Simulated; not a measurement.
# The cluster Mg₃H₄: a spread of methods and bases

How do the results and run time of the cluster Mg₃H₄ respond when the settings are drawn wide?

The runs use an electronic-structure code, Gaussian basis; the settings change from run to run.

### Step 1. The relaxed structure

An earlier r2SCAN-D4 in a triple-zeta def2 set relaxation fixed the geometry.

7 atoms, charge 0, spin multiplicity 1.

Atoms are counted from 1 here; the program's logs count them from 0.

Bond lengths: Mg1–Mg3 2.746 Å, Mg1–H4 1.708 Å, Mg1–H5 1.875 Å, Mg1–H7 1.877 Å, Mg3–H5 1.875 Å, Mg3–H6 1.708 Å, Mg3–H7 1.877 Å. Angles: Mg3–Mg1–H4 174.1°, Mg3–Mg1–H5 42.9°, Mg3–Mg1–H7 43.0°, H4–Mg1–H5 137.6°, H4–Mg1–H7 137.3°, H5–Mg1–H7 85.1°, Mg1–Mg3–H5 42.9°, Mg1–Mg3–H6 174.4°, Mg1–Mg3–H7 43.0°, H5–Mg3–H6 137.6°, H5–Mg3–H7 85.1°, H6–Mg3–H7 137.3°, Mg1–H5–Mg3 94.2°, Mg1–H7–Mg3 94.0°.

### Step 2. B97/def2-mTZVP

This run has unrestricted orbitals, atoms shaken by 0.15 Å, a grid of angular degree 47.

Input file in.yaml:

```yaml
crystal:
  periodic: [false, false, false]
  atoms:
    - {symbol: Mg, position_ang: [0.803024, 1.183291, -0.037318]}
    - {symbol: Mg, position_ang: [-1.500572, 0.357776, 2.326274]}
    - {symbol: Mg, position_ang: [-0.404699, -1.098007, -0.501685]}
    - {symbol: H, position_ang: [1.513549, 2.388571, 0.217071]}
    - {symbol: H, position_ang: [-0.580007, 0.379120, -1.001861]}
    - {symbol: H, position_ang: [-1.344900, -2.653077, -0.827428]}
    - {symbol: H, position_ang: [1.280720, -0.567775, 0.347166]}
basis:
  gaussian: {orbitals: def2-mTZVP, final_grid: {core_spheres: 20, valence_spheres: 16, degree: 47}}
magnetization: {spin_polarized: true, initial_magnetization: 0}
hamiltonian: {xc: {name: B97}}
scf: {omitted_lower_state_checks: [starts]}
```

The run is started by

```sh
> dft run in.yaml --threads 4 --pin off --events-out ev --progress --plain --max-ram 3916MiB
```

Output:

```text
Functional definition: B97
  name "B97"
  cite "Becke, J. Chem. Phys. 107, 8554 (1997) doi:10.1063/1.475007"
  parameter cx = 0.1943
  parameter cx0 = 0.8094
  parameter cx1 = 0.5073
  parameter cx2 = 0.7481
  parameter css0 = 0.1737
  parameter css1 = 2.3487
  parameter css2 = -2.4868
  parameter cos0 = 0.9454
  parameter cos1 = 0.7471
  parameter cos2 = -4.5961
  exchange = spin_sum(e_x_unif_s*poly(b97_u_x, cx0, cx1, cx2)) + cx*exact_x
  correlation = spin_sum(e_c_pw_same_spin*poly(b97_u_same, css0, css1, css2))
      + integral(e_c_pw_opposite_spin*poly(b97_u_opposite, cos0, cos1, cos2))
these checks for a lower state are left out or cut short: starts
588 factors; integrals over basis functions are off by at most 3.5e-4 eV
mean field evaluation 1: about -16391.8279 eV, gradient 1.3e1 eV
mean field evaluation 2: about -16392.9820 eV, gradient 6.4e0 eV
mean field evaluation 4: about -16393.3480 eV, gradient 1.3e-1 eV
mean field evaluation 8: about -16393.5173 eV, gradient 5.6e-3 eV
mean field -16393.51735658 eV, -602.4506509290 hartree, gradient 3.7e-5 eV, S^2 0.000000; 0 other end points of the search recorded, 0 dependent functions left out
reference -16393.51739339 eV, -602.4506522821 hartree; 20, 20 occupied and 34, 34 virtual orbitals, 588 factors
Total energy: -16393.51739339 eV, -602.4506522821 hartree
Checks for a lower state left out: starts
```

Run time: 1.9 s. Hardware: 4 threads of Arm Neoverse V2, shared host.

⟨S²⟩ 0.000.

### Step 3. SVWN5/6-31G

This run has atoms shaken by 0.15 Å.

Input file in.yaml:

```yaml
crystal:
  periodic: [false, false, false]
  atoms:
    - {symbol: Mg, position_ang: [1.028642, 1.029985, -0.056506]}
    - {symbol: Mg, position_ang: [-1.710827, 0.166504, 1.875418]}
    - {symbol: Mg, position_ang: [-0.249364, -0.963664, -0.668789]}
    - {symbol: H, position_ang: [1.456514, 2.585263, 0.260498]}
    - {symbol: H, position_ang: [-0.571407, 0.545311, -1.305471]}
    - {symbol: H, position_ang: [-1.450295, -2.572671, -0.639798]}
    - {symbol: H, position_ang: [1.226795, -0.873464, 0.153149]}
basis:
  gaussian: {orbitals: 6-31G}
hamiltonian: {xc: {name: SVWN5}}
scf: {omitted_lower_state_checks: [starts]}
```

Same command.

Output:

```text
Functional definition: SVWN5
  name "SVWN5"
  cite "Dirac, Proc. Camb. Phil. Soc. 26, 376 (1930) doi:10.1017/S0305004100016108"
  cite "Slater, Phys. Rev. 81, 385 (1951) doi:10.1103/PhysRev.81.385"
  cite "Vosko, Wilk & Nusair, Can. J. Phys. 58, 1200 (1980) doi:10.1139/p80-159"
  exchange = slater_x
  correlation = vwn5_c
these checks for a lower state are left out or cut short: starts
524 factors; integrals over basis functions are off by at most 8.9e-5 eV
mean field evaluation 1: about -16313.8544 eV, gradient 1.9e1 eV
mean field evaluation 2: about -16311.5049 eV, gradient 2.3e1 eV
mean field evaluation 4: about -16316.0734 eV, gradient 1.9e0 eV
mean field evaluation 8: about -16316.1015 eV, gradient 3.7e-2 eV
mean field evaluation 16: about -16316.1015 eV, gradient 2.3e-5 eV
mean field -16316.10150552 eV, -599.6056708771 hartree, gradient 2.3e-5 eV, S^2 0.000000; 0 other end points of the search recorded, 0 dependent functions left out
reference -16316.10156143 eV, -599.6056729317 hartree; 20, 20 occupied and 27, 27 virtual orbitals, 524 factors
Total energy: -16316.10156143 eV, -599.6056729317 hartree
Checks for a lower state left out: starts
```

Run time: 0.35 s. Hardware: 4 threads of Arm Neoverse V2, shared host.

### Step 4. BHLYP/def2-TZVP

Options: charge +1, multiplicity 2, coordinates scaled by 1.12.

Input file in.yaml:

```yaml
crystal:
  periodic: [false, false, false]
  atoms:
    - {symbol: Mg, position_ang: [0.994940, 1.259284, -0.203760]}
    - {symbol: Mg, position_ang: [-1.597145, 0.474633, 2.478585]}
    - {symbol: Mg, position_ang: [-0.460130, -1.416747, -0.631997]}
    - {symbol: H, position_ang: [1.792910, 2.943487, 0.225722]}
    - {symbol: H, position_ang: [-0.631345, 0.555842, -1.331174]}
    - {symbol: H, position_ang: [-1.457618, -3.045249, -0.739307]}
    - {symbol: H, position_ang: [1.358387, -0.771249, 0.201931]}
basis:
  gaussian: {orbitals: def2-TZVP}
total_charge: 1
magnetization: {spin_polarized: true, initial_magnetization: 1}
hamiltonian: {xc: {name: BHLYP}}
scf: {omitted_lower_state_checks: [starts]}
```

The command is unchanged.

Output:

```text
Functional definition: BHLYP
  name "BHLYP"
  cite "Becke, J. Chem. Phys. 98, 1372 (1993) doi:10.1063/1.464304"
  cite "Becke, Phys. Rev. A 38, 3098 (1988) doi:10.1103/PhysRevA.38.3098"
  cite "Lee, Yang & Parr, Phys. Rev. B 37, 785 (1988) doi:10.1103/PhysRevB.37.785"
  parameter a = 0.5
  exchange = (1 - a)*b88_x + a*exact_x
  correlation = lyp_c
these checks for a lower state are left out or cut short: starts
1145 factors; their error is unknown
mean field evaluation 1: about -16386.6985 eV, gradient 1.1e1 eV
mean field evaluation 2: about -16387.2895 eV, gradient 7.2e0 eV
mean field evaluation 4: about -16388.2154 eV, gradient 6.7e-1 eV
mean field evaluation 8: about -16388.2330 eV, gradient 7.3e-2 eV
mean field evaluation 16: about -16388.3839 eV, gradient 2.2e-3 eV
mean field -16388.38392326 eV, -602.2620007341 hartree, gradient 2.4e-5 eV, S^2 0.757268; 0 other end points of the search recorded, 0 dependent functions left out
reference -16388.38415142 eV, -602.2620091189 hartree; 20, 19 occupied and 100, 101 virtual orbitals, 1145 factors
Total energy: -16388.38415142 eV, -602.2620091189 hartree
Checks for a lower state left out: starts
```

Wall time 3.9 s (4 threads of Arm Neoverse V2, shared host).

⟨S²⟩ 0.757.

### Step 5. RPA/cc-pVDZ

Options: atoms shaken by 0.08 Å, finite nuclei, correlated electrons set to outside_noble_gas.

Input file in.yaml:

```yaml
crystal:
  periodic: [false, false, false]
  atoms:
    - {symbol: Mg, position_ang: [1.013712, 1.107928, -0.243282]}
    - {symbol: Mg, position_ang: [-1.328428, 0.424279, 2.292589]}
    - {symbol: Mg, position_ang: [-0.350075, -1.370190, -0.652502]}
    - {symbol: H, position_ang: [1.546271, 2.569857, 0.206698]}
    - {symbol: H, position_ang: [-0.492349, 0.639361, -1.236323]}
    - {symbol: H, position_ang: [-1.330969, -2.788457, -0.723556]}
    - {symbol: H, position_ang: [1.205815, -0.540303, 0.207468]}
basis:
  gaussian: {orbitals: cc-pVDZ, nuclear_model: gaussian}
hamiltonian: {xc: {name: HSE06}}
correlation: {method: rpa, electrons: outside_noble_gas}
scf: {omitted_lower_state_checks: [starts]}
```

Same command.

Output:

```text
Functional definition: HSE06
  name "HSE06"
  cite "Heyd, Scuseria & Ernzerhof, J. Chem. Phys. 118, 8207 (2003) doi:10.1063/1.1564060"
  cite "Krukau, Vydrov, Izmaylov & Scuseria, J. Chem. Phys. 125, 224106 (2006) doi:10.1063/1.2404663"
  cite "Heyd & Scuseria, J. Chem. Phys. 120, 7274 (2004) doi:10.1063/1.1668634"
  cite "Ernzerhof & Perdew, J. Chem. Phys. 109, 3313 (1998) doi:10.1063/1.476928"
  cite "Perdew, Burke & Ernzerhof, Phys. Rev. Lett. 77, 3865 (1996) doi:10.1103/PhysRevLett.77.3865"
  parent pbe
  parameter a = 0.25
  parameter omega = 0.11/bohr
  # The whole range is PBE's own exchange, as in plane waves. The composition of these papers is wPBEh.
  exchange = pbe_x - a*pbe_x_sr(omega) + a*exact_x_sr(omega)
  correlation = pbe_c
these checks for a lower state are left out or cut short: starts
660 factors; integrals over basis functions are off by at most 1.1e-3 eV
107 factors; integrals over basis functions are off by at most 3.1e-6 eV
mean field evaluation 1: about -16385.9888 eV, gradient 1.6e1 eV
mean field evaluation 2: about -16386.1443 eV, gradient 1.6e1 eV
mean field evaluation 4: about -16387.5288 eV, gradient 1.2e0 eV
mean field evaluation 8: about -16387.5515 eV, gradient 1.5e-2 eV
mean field evaluation 16: about -16387.5515 eV, gradient 7.5e-6 eV
mean field -16387.55154088 eV, -602.2314112461 hartree, gradient 7.1e-6 eV, S^2 0.000000; 0 other end points of the search recorded, 0 dependent functions left out
15 core orbitals not correlated: weight in the atoms' cores, before any rotation towards them, 1.000 or more for the frozen orbitals, at most 0.000 for the correlated occupied ones
reference -16356.45503281 eV, -601.0886356523 hartree; 5, 5 occupied and 54, 54 virtual orbitals, 660 factors
Total energy: -16364.16714796 eV, -601.3720506567 hartree
Checks for a lower state left out: starts
```

Run time: 1.4 s. Hardware: 4 threads of Arm Neoverse V2, shared host.

### Step 6. The runs in one table

```csv
level,charge,multiplicity,geometry,functions,energy (eV),time
B97/def2-mTZVP,0,1,shaken,54,-16393.517,1.9 s
SVWN5/6-31G,0,1,shaken,47,-16316.102,0.35 s
BHLYP/def2-TZVP,1,2,scaled,120,-16388.384,3.9 s
RPA/cc-pVDZ,0,1,shaken,74,-16364.167,1.4 s
```

### Step 7. What came out

| quantity | value |
| --- | --- |
| runs | 4 |
| quickest | SVWN5/6-31G, 0.35 s |
| slowest | BHLYP/def2-TZVP, 3.9 s |

In words: The runs differ in state or geometry as well as level, so their energies can't be set against each other. Run time spans a factor of 11, from SVWN5/6-31G to BHLYP/def2-TZVP. The jobs differ in tasks and options as well as level.
